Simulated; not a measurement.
# CH4O (methanol): CCSD/def2-TZVP

What is the vertical ionisation energy of CH4O (methanol) at CCSD/def2-TZVP? 

Program for the calculation: unnamed code.

55 further runs of the same task are left out: 55 set aside as unsound or not needed.

**The experiment to reproduce.**

NIST CCCBDB quotes, for the gas: vertical ionisation energy 10.96 eV.

The runs below are set against these values where they give the same quantity.

## Step 1: The molecule

CH4O has 6 atoms, charge 0, and is taken as a singlet. SMILES: `CO`. Geometry: relaxed at PBE0-D4/def2-TZVP.

Bond lengths: C1–O2 1.409 Å, C1–H3 1.090 Å, C1–H4 1.097 Å, C1–H5 1.097 Å, O2–H6 0.959 Å. Angles: C1–O2–H6 108.5°, O2–C1–H3 107.0°, O2–C1–H4 112.4°, O2–C1–H5 112.4°, H3–C1–H4 108.1°, H3–C1–H5 108.1°, H4–C1–H5 108.6°.

## Step 2: A single-point energy at CCSD/def2-TZVP

The input, job.yaml:

```yaml
crystal:
  periodic: [false, false, false]
  atoms:
    - symbol: C
      position_ang: [-0.088400, -0.207400, -0.275700]
    - symbol: O
      position_ang: [-0.165000, 0.316500, 1.030100]
    - symbol: H
      position_ang: [-0.864700, -0.968400, -0.360900]
    - symbol: H
      position_ang: [0.878800, -0.683600, -0.479200]
    - symbol: H
      position_ang: [-0.272700, 0.554400, -1.043400]
    - symbol: H
      position_ang: [0.512100, 0.988500, 1.129100]
basis:
  gaussian:
    orbitals: def2-TZVP
correlation:
  method: ccsd
  frozen_orbitals: {C: 1, H: 0, O: 1}
accuracy: high
scf:
  omitted_lower_state_checks: [cluster_reference, increment]
```

On the command line:

```sh
dft run job.yaml --threads 1 --pin off --max-ram 3480MiB --events-out events.jsonl --progress --plain --runs-dir runs
```

Log, shortened:

```text
Warning: RAYON_NUM_THREADS=1 ignored (pool sized by the plan → 1); use --threads N
Functional definition: HF
  name "HF"
[...]
1577 factors; integrals over basis functions are off by at most 3.8e-9 eV
[...]
mean field -3131.82333559 eV, -115.0923847567 hartree, gradient 6.9e-9 eV, S^2 0.000000; 0 other end points of the search recorded, 0 dependent functions left out
2 core orbitals not correlated: weight in the atoms' cores, before any rotation towards them, 1.000 or more for the frozen orbitals, at most 0.000 for the correlated occupied ones
reference -3131.82333559 eV, -115.0923847567 hartree; 7, 7 occupied and 77, 77 virtual orbitals, 1577 factors
second order -11.29705906 eV of doubles, -0.00000000 eV of singles
cycle   1  -11.54631173 eV  change   -2.5e-1 eV  update   6.1e-2
[...]
cycle  20  -11.85321243 eV  change  -1.9e-10 eV  update  6.6e-10
Total energy: -3143.67654801 eV, -115.5279822790 hartree
Checks for a lower state left out: cluster_reference, increment
```

Run time: 5.4 s. Hardware: 1 thread of Arm Neoverse V2, shared host; peak memory 0.51 GiB.

## Step 3: The doublet cation, same level

The input, molecule.yaml:

```yaml
crystal:
  periodic: [false, false, false]
  atoms:
    - symbol: C
      position_ang: [-0.088400, -0.207400, -0.275700]
    - symbol: O
      position_ang: [-0.165000, 0.316500, 1.030100]
    - symbol: H
      position_ang: [-0.864700, -0.968400, -0.360900]
    - symbol: H
      position_ang: [0.878800, -0.683600, -0.479200]
    - symbol: H
      position_ang: [-0.272700, 0.554400, -1.043400]
    - symbol: H
      position_ang: [0.512100, 0.988500, 1.129100]
basis:
  gaussian:
    orbitals: def2-TZVP
total_charge: 1
magnetization:
  spin_polarized: true
  initial_magnetization: 1
correlation:
  method: ccsd
  frozen_orbitals: {C: 1, H: 0, O: 1}
accuracy: high
scf:
  omitted_lower_state_checks: [cluster_reference, increment]
```

On the command line:

```sh
dft run molecule.yaml --threads 1 --pin off --max-ram 3480MiB --events-out events.jsonl --progress --plain --runs-dir runs
```

Log, shortened:

```text
Warning: RAYON_NUM_THREADS=1 ignored (pool sized by the plan → 1); use --threads N
[... 2 set-up lines as earlier in the session ...]
[...]
1577 factors; integrals over basis functions are off by at most 3.8e-9 eV
[...]
mean field -3122.12893371 eV, -114.7361220588 hartree, gradient 1.6e-8 eV, S^2 0.761885; 2 other end points of the search recorded, 0 dependent functions left out
2 core orbitals not correlated: weight in the atoms' cores, before any rotation towards them, 1.000 or more for the frozen orbitals, at most 0.000 for the correlated occupied ones
reference -3122.12893371 eV, -114.7361220588 hartree; 7, 6 occupied and 77, 78 virtual orbitals, 1577 factors
second order -9.70104062 eV of doubles, -0.00000000 eV of singles
cycle   1  -10.23221045 eV  change   -5.3e-1 eV  update   7.5e-2
[...]
cycle  26  -10.64671372 eV  change  -2.2e-10 eV  update  5.1e-10
Total energy: -3132.77564743 eV, -115.1273815714 hartree
Checks for a lower state left out: cluster_reference, increment
```

Wall time 19 s (1 thread of Arm Neoverse V2, shared host); peak memory 0.91 GiB.

## Step 4: Results

Level: CCSD/def2-TZVP, 2 core orbitals frozen.

| quantity | value |
| --- | --- |
| singlet CH4O: total energy | -115.52798 Eh |
| singlet CH4O: correlation energy (2 core orbitals frozen) | -435.6 mEh |
| singlet CH4O: T1 diagnostic | 0.009 |
| doublet cation: total energy | -115.12738 Eh |
| doublet cation: correlation energy (2 core orbitals frozen) | -391.3 mEh |
| doublet cation: ⟨S²⟩ of the reference determinant | 0.762 |
| doublet cation: T1 diagnostic | 0.035 |
| vertical ionisation energy (to the doublet cation) | 10.901 eV |

What this shows: The vertical ionisation energy comes to 10.90 eV (1052 kJ/mol). The measured vertical value is 10.96 eV (NIST CCCBDB): this level is 0.06 eV (0.5 %) too low.
